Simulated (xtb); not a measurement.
xtb input (GFN1-xTB):

```bash
xtb mol.xyz --gfn 1 --sp --chrg -1 --uhf 0
```
mol.xyz:
```
2

O     -0.00000000    -0.00000000    -0.10780208
H      0.00000000     0.00000000     0.86241660
```

Output:

```
           -------------------------------------------------
          |                Calculation Setup                |
           -------------------------------------------------

           -------------------------------------------------
          |                 G F N 1 - x T B                 |
           -------------------------------------------------

        Reference                      10.1021/acs.jctc.7b00118
      * Hamiltonian:
        H0-scaling (s, p, d)           1.850000    2.250000    2.000000
        zeta-weighting                 0.000000
      * Dispersion:
        s8                             2.400000
        a1                             0.630000
        a2                             5.000000
        s9                             0.000000
      * Repulsion:
        kExp                           1.500000
        rExp                           1.000000
      * Coulomb:
        alpha                          2.000000
        third order                    atomic
        anisotropic                    false
      * Halogen bond correction:
        rad-scale                      1.300000
        damping                        0.440000

          ...................................................
          :                      SETUP                      :
          :.................................................:
          :  # basis functions                   6          :
          :  # atomic orbitals                   6          :
          :  # shells                            4          :
          :  # electrons                         8          :
          :  # halogen bonds                     0          :
          :  max. iterations                   250          :
          :  Hamiltonian                  GFN1-xTB          :
          :  restarted?                      false          :
          :  GBSA solvation                  false          :
          :  PC potential                    false          :
          :  electronic temp.          300.0000000     K    :
          :  accuracy                    1.0000000          :
          :  -> integral cutoff          0.2500000E+02      :
          :  -> integral neglect         0.1000000E-07      :
          :  -> SCF convergence          0.1000000E-05 Eh   :
          :  -> wf. convergence          0.2000000E-04 e    :
          :  Broyden damping             0.4000000          :
          :  net charge                         -1          :
          :  unpaired electrons                  0          :
          ...................................................

 iter      E             dE          RMSdq      gap      omega  full diag
   1     -5.3780130 -0.537801E+01  0.605E+00    7.46       0.0  T
   2     -5.3780143 -0.125512E-05  0.363E+00    7.45       1.0  T
   3     -5.3780144 -0.132779E-06  0.914E-03    7.43       7.7  T
   4     -5.3780145 -0.591698E-07  0.284E-03    7.44      24.9  T
   5     -5.3780145 -0.642150E-08  0.349E-06    7.44   20271.7  T
   6     -5.3780145 -0.266454E-14  0.458E-07    7.44  100000.0  T

   *** convergence criteria satisfied after 6 iterations ***

         #    Occupation            Energy/Eh            Energy/eV
      -------------------------------------------------------------
         1        2.0000           -0.2872196              -7.8156
         2        2.0000           -0.1144210              -3.1136
         3        2.0000           -0.0192295              -0.5233
         4        2.0000           -0.0192295              -0.5233 (HOMO)
         5                          0.2540995               6.9144 (LUMO)
         6                          0.7678538              20.8944
      -------------------------------------------------------------
                  HL-Gap            0.2733290 Eh            7.4377 eV
             Fermi-level            0.1174350 Eh            3.1956 eV

 SCC (total)                   0 d,  0 h,  0 min,  0.002 sec
 SCC setup                      ...        0 min,  0.000 sec (  7.708%)
 Dispersion                     ...        0 min,  0.000 sec (  4.397%)
 classical contributions        ...        0 min,  0.000 sec (  2.639%)
 integral evaluation            ...        0 min,  0.000 sec ( 13.331%)
 iterations                     ...        0 min,  0.001 sec ( 52.704%)
 molecular gradient             ...        0 min,  0.000 sec (  7.127%)
 printout                       ...        0 min,  0.000 sec ( 11.158%)

         :::::::::::::::::::::::::::::::::::::::::::::::::::::
         ::                     SUMMARY                     ::
         :::::::::::::::::::::::::::::::::::::::::::::::::::::
         :: total energy              -5.361122860232 Eh    ::
         :: gradient norm              0.005696503366 Eh/a0 ::
         :: HOMO-LUMO gap              7.437660729919 eV    ::
         ::.................................................::
         :: SCC energy                -5.378014464091 Eh    ::
         :: -> electrostatic           0.335751802292 Eh    ::
         :: repulsion energy           0.016949415714 Eh    ::
         :: dispersion energy         -0.000057811855 Eh    ::
         :: halogen bond corr.         0.000000000000 Eh    ::
         :: add. restraining           0.000000000000 Eh    ::
         :: total charge              -1.000000000000 e     ::
         :::::::::::::::::::::::::::::::::::::::::::::::::::::

           -------------------------------------------------
          |                Property Printout                |
           -------------------------------------------------

    * Orbital Energies and Occupations

         #    Occupation            Energy/Eh            Energy/eV
      -------------------------------------------------------------
         1        2.0000           -0.2872196              -7.8156
         2        2.0000           -0.1144210              -3.1136
         3        2.0000           -0.0192295              -0.5233
         4        2.0000           -0.0192295              -0.5233 (HOMO)
         5                          0.2540995               6.9144 (LUMO)
         6                          0.7678538              20.8944
      -------------------------------------------------------------
                  HL-Gap            0.2733290 Eh            7.4377 eV
             Fermi-level            0.1174350 Eh            3.1956 eV

  Mulliken/CM5 charges         n(s)   n(p)   n(d)
     1O    -1.12298 -1.28590   1.769  5.354  0.000
     2H     0.12298  0.28590   0.877  0.000  0.000

Wiberg/Mayer (AO) data.
largest (>0.10) Wiberg bond orders for each atom

 ---------------------------------------------------------------------------
     #   Z sym  total        # sym  WBO       # sym  WBO       # sym  WBO
 ---------------------------------------------------------------------------
     1   8 O    1.011 --     2 H    1.011
     2   1 H    1.011 --     1 O    1.011
 ---------------------------------------------------------------------------

Topologies differ in total number of bonds
Writing topology from bond orders to xtbtopo.mol

 dipole moment from electron density (au)
     X       Y       Z
   0.0000   0.0000   0.8670  total (Debye):    2.204

           -------------------------------------------------
          | TOTAL ENERGY               -5.361122860232 Eh   |
          | GRADIENT NORM               0.005696503366 Eh/α |
          | HOMO-LUMO GAP               7.437660729919 eV   |
           -------------------------------------------------

------------------------------------------------------------------------
------------------------------------------------------------------------
 total:
Note: The following floating-point exceptions are signalling: IEEE_DENORMAL
normal termination of xtb
 SCF:
```
